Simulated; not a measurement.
**C2H2N2: harmonic frequencies at the relaxed geometry, by script**

At which frequencies does C2H2N2 vibrate? A script is to give harmonic frequencies at the relaxed geometry; the system is C2H2N2. SMILES: [H]/N=C/C#N.

All numbers are computed with an electronic-structure code, driven from Python. Level of theory: PBE/cc-pVDZ.

**Experimental background.**

From “Laboratory measurements and astronomical search for cyanomethanimine”, 2017, arxiv:1712.01543, for the gas of C2H2N2: rotational constant 62700.4 ± 0.022 MHz.

The runs below are set against these values where they give the same quantity.

### Step 1. The structure

Bond lengths: H1–N2 1.026 Å, N2–C3 1.287 Å, C3–C4 1.442 Å, C4–N5 1.162 Å, C3–H6 1.100 Å. Angles: H1–N2–C3 110.0°, N2–C3–C4 115.2°, N2–C3–H6 125.0°, C4–C3–H6 119.8°, C3–C4–N5 177.3°.

The script reads c2h2n2.xyz:

```xyz
6

H    -1.95780   -0.38130    0.11900
N    -1.02620   -0.65420   -0.21430
C    -0.15320    0.21470    0.15820
C     1.20100   -0.06040   -0.25220
N     2.30870   -0.23610   -0.55780
H    -0.37240    1.11720    0.74700
```

### Step 2. The code

Input file run_freq.py:

```python
"""Vibrations and zero-point energy of C2H2N2."""

import itertools

import dft
from ase import Atoms
from ase.data import atomic_numbers, covalent_radii
from ase.thermochemistry import IdealGasThermo
import numpy as np

molecule = dft.Crystal.molecule_from_extxyz("c2h2n2.xyz")

setup = molecule.calculation()
setup = setup.basis(gaussian="cc-pVDZ")
setup = setup.functional("pbe")
symbols = [site.symbol for site in molecule.cartesian_sites]
start = np.array([site.position_ang for site in molecule.cartesian_sites], dtype=float)
rep = setup.relax(force_tolerance=0.003).run().report
end = np.array(rep["positions_ang"])

# pairs closer than 1.2 times the sum of covalent radii, before or after
radius = [covalent_radii[atomic_numbers[s]] for s in symbols]
span = lambda where, i, j: np.linalg.norm(where[i] - where[j])
bonded = [(i, j) for i, j in itertools.combinations(range(len(symbols)), 2) if min(span(start, i, j), span(end, i, j)) < 1.2 * (radius[i] + radius[j])]
print("pair        before    after (A)")
for i, j in bonded:
    print(f"{symbols[i]}{i}-{symbols[j]}{j}".ljust(10), f"{span(start, i, j):8.4f} {span(end, i, j):8.4f}")

# frequencies need a stationary point, so they are taken at the relaxed geometry
minimum = dft.Crystal.molecule()
for symbol, place in zip(symbols, end):
    minimum = minimum.atom(symbol, place.tolist())
vibrating = (
    minimum.calculation()
    .basis(gaussian="cc-pVDZ")
    .functional("pbe")
    .phonons(temperatures=(200, 600, 100))
)
vib = vibrating.run().report["vibrations"]
sums = vib["harmonic_sums"]
modes = [m["omega_inv_cm"] for m in sums["modes_at_gamma"] if m["rigid_motion"] == "no"]
print("frequencies (1/cm):", " ".join(f"{w:.0f}" for w in modes))
print("imaginary modes:", sum(w < 0 for w in modes), " zero-point energy:", round(sums["zero_point_energy_ev"], 4), "eV")
# rigid rotor and ideal gas, symmetry number taken as one
gas = IdealGasThermo(vib_energies=[w / 8065.544 for w in modes if w > 0], geometry="linear" if len(modes) == 3 * len(symbols) - 5 else "nonlinear",
                     atoms=Atoms(symbols, positions=end), symmetrynumber=1, spin=0.0)
print(f"H(298 K) - E = {gas.get_enthalpy(298.15, verbose=False):.4f} eV")
print(f"S(298 K, 1 bar) = {96485.33 * gas.get_entropy(298.15, 1e5, verbose=False):.1f} J/(mol K) with symmetry number 1")
```

### Step 3. The input behind the calls

The package turns the script's settings into the engine's input (first run):

```yaml
crystal:
  periodic: [false, false, false]
  atoms:
    - { symbol: H, position_ang: [-1.9578, -0.3813, 0.119] }
    - { symbol: "N", position_ang: [-1.0262, -0.6542, -0.2143] }
    - { symbol: C, position_ang: [-0.1532, 0.2147, 0.1582] }
    - { symbol: C, position_ang: [1.201, -0.0604, -0.2522] }
    - { symbol: "N", position_ang: [2.3087, -0.2361, -0.5578] }
    - { symbol: H, position_ang: [-0.3724, 1.1172, 0.747] }
basis:
  gaussian:
    orbitals: cc-pVDZ
hamiltonian:
  xc: pbe
relax:
  f_tol: 0.003
```

### Step 4. The run

The run is started by

```bash
$ python run_freq.py
```

Output:

```text
pair        before    after (A)
H0-N1        1.0264   1.0387
N1-C2        1.2868   1.2863
C2-C3        1.4415   1.4484
C2-H5        1.0997   1.1132
C3-N4        1.1624   1.1759
frequencies (1/cm): 231 324 605 802 900 1068 1196 1355 1629 2258 2971 3330
imaginary modes: 0  zero-point energy: 1.0334 eV
H(298 K) - E = 1.1702 eV
S(298 K, 1 bar) = 271.9 J/(mol K) with symmetry number 1
```

Wall time 22 s (1 thread of Intel Xeon 6975P-C (Granite Rapids), shared host); peak memory 0.25 GiB.

### Step 5. Inputs of later runs

The engine's inputs for the other runs:

Run 2, against run 1:

```diff
@@ -4,6 +4,6 @@
-    - { symbol: H, position_ang: [-1.9578, -0.3813, 0.119] }
-    - { symbol: "N", position_ang: [-1.0262, -0.6542, -0.2143] }
-    - { symbol: C, position_ang: [-0.1532, 0.2147, 0.1582] }
-    - { symbol: C, position_ang: [1.201, -0.0604, -0.2522] }
-    - { symbol: "N", position_ang: [2.3087, -0.2361, -0.5578] }
-    - { symbol: H, position_ang: [-0.3724, 1.1172, 0.747] }
+    - { symbol: H, position_ang: [-1.9911510556673604, -0.3454301531853817, 0.1467987800350439] }
+    - { symbol: "N", position_ang: [-1.076127314260022, -0.6749756669697534, -0.21795306711164614] }
+    - { symbol: C, position_ang: [-0.16787406771849683, 0.16619349115556525, 0.13129939539335814] }
+    - { symbol: C, position_ang: [1.2109771455225515, -0.05710842223002598, -0.25196896961926385] }
+    - { symbol: "N", position_ang: [2.345706985830812, -0.18425224657154923, -0.5329162524110855] }
+    - { symbol: H, position_ang: [-0.3214316937074838, 1.0954729978011453, 0.7246401137135937] }
@@ -15,2 +15,5 @@
-relax:
-  f_tol: 0.003
+phonons:
+  temperatures:
+    t_min: 200.0
+    t_max: 600.0
+    t_step: 100.0
```

### Step 6. What each run gave

The 2 runs, in the order started:

```csv
run,kind of run,energy from run 1 (eV),SCF cycles in all,CPU time (s)
1,relaxation,0.0000,89,6.4
2,phonons,0.0000,238,15
```

### Step 7. Path of the relaxation of run 1

Relaxation path:

| step | energy from step 1 (eV) | largest force component (eV/Å) |
| --- | --- | --- |
| 1 | 0.0000 | 1.4651 |
| 2 | -0.0401 | 0.4292 |
| 3 | -0.0507 | 0.0995 |
| 4 | -0.0510 | 0.0399 |
| 5 | -0.0510 | 0.0523 |
| 6 | -0.0508 | 0.1186 |
| 7 | -0.0512 | 0.0180 |
| 8 | -0.0513 | 0.0090 |
| 9 | -0.0513 | 0.0025 |

Step 1 is the start. Step 6 was tried and not accepted.

Before: Bond lengths: H1–N2 1.026 Å, N2–C3 1.287 Å, C3–C4 1.442 Å, C4–N5 1.162 Å, C3–H6 1.100 Å. Angles: H1–N2–C3 110.0°, N2–C3–C4 115.2°, N2–C3–H6 125.0°, C4–C3–H6 119.8°, C3–C4–N5 177.3°.

After: Bond lengths: H1–N2 1.039 Å, N2–C3 1.286 Å, C3–C4 1.448 Å, C4–N5 1.176 Å, C3–H6 1.113 Å. Angles: H1–N2–C3 108.6°, N2–C3–C4 120.0°, N2–C3–H6 126.4°, C4–C3–H6 113.6°, C3–C4–N5 176.9°.

### Step 8. Harmonic frequencies

Frequencies (cm⁻¹; negative: imaginary): 231, 324, 605, 802, 900, 1068, 1196, 1355, 1629, 2258, 2971, 3330.

### Step 9. What came out

```
                             quantity        value
                        runs compared            2
     moves of the relaxation of run 1            7
               energy gained in run 1     0.051 eV
last largest force component of run 1  0.0025 eV/Å
                    highest frequency    3330 cm⁻¹
                      imaginary modes            0
                    zero-point energy     1.033 eV
```

What this shows: The relaxed geometry gives a rotational constant A of 61370 MHz for the commonest isotopes; measured is 62700.4 MHz (“Laboratory measurements and astronomical search for cyanomethanimine”, 2017, arxiv:1712.01543), a miss of -2.1 %. Ground-state constants hold zero-point motion. Run 1: The relaxation took 7 moves; the largest shift is 0.068 Å, of atom 5 (N). All frequencies are real, so the geometry is a minimum. The values are harmonic; measured fundamentals also hold anharmonic shifts, mostly downward for stretches. The frequencies are harmonic and unscaled, in a modest basis. The entropy takes a symmetry number of 1; a symmetric molecule's is lower by R ln(sigma).
